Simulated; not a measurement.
Given:

Sb2Ru:
```yaml
crystal:
  lattice:
    - [5.91605, 0.00000, 0.00000]
    - [0.00000, 6.62218, 0.00000]
    - [0.00000, 0.00000, 3.15795]
  atoms:
    - { symbol: Sb, position: [0.18220, 0.35745, 0.00000] }
    - { symbol: Sb, position: [0.81780, 0.64255, 0.00000] }
    - { symbol: Sb, position: [0.68220, 0.14255, 0.50000] }
    - { symbol: Sb, position: [0.31780, 0.85745, 0.50000] }
    - { symbol: Ru, position: [0.00000, 0.00000, 0.00000] }
    - { symbol: Ru, position: [0.50000, 0.50000, 0.50000] }
```

This is the LDA-relaxed structure.

Question: All from plane-wave PAW LDA, unless another level is named. Estimate the electronic character.

Answer: no gap, with almost no states at the Fermi level (zero-gap or semimetallic).

Question: Give the formation energy from the elements (no fitted shifts).

Answer: -0.26 eV/atom.

Space group Pnnm. The first step of the workflow began from a Materials Project structure, measured or hypothetical; the Crystallography Open Database files this formula in space group No. 58, but the cells were not matched. Its standing as an ambient phase is unchecked. The cell was relaxed with LDA under the symmetry of its start; its stability against distortions is not shown here. The run is not spin-polarised. The measured gap is 0.29 eV (indirect, transport; temperature not stated; as given in Jan M Tomczak, Journal of Physics Condensed Matter (2018), arXiv:1802.07220), which this level misses. The references are the lowest solids computed at this level, not always the standard phases. Spin–orbit coupling is left out wherever it is not named.

Potentials: the later of the program's two PAW sets.
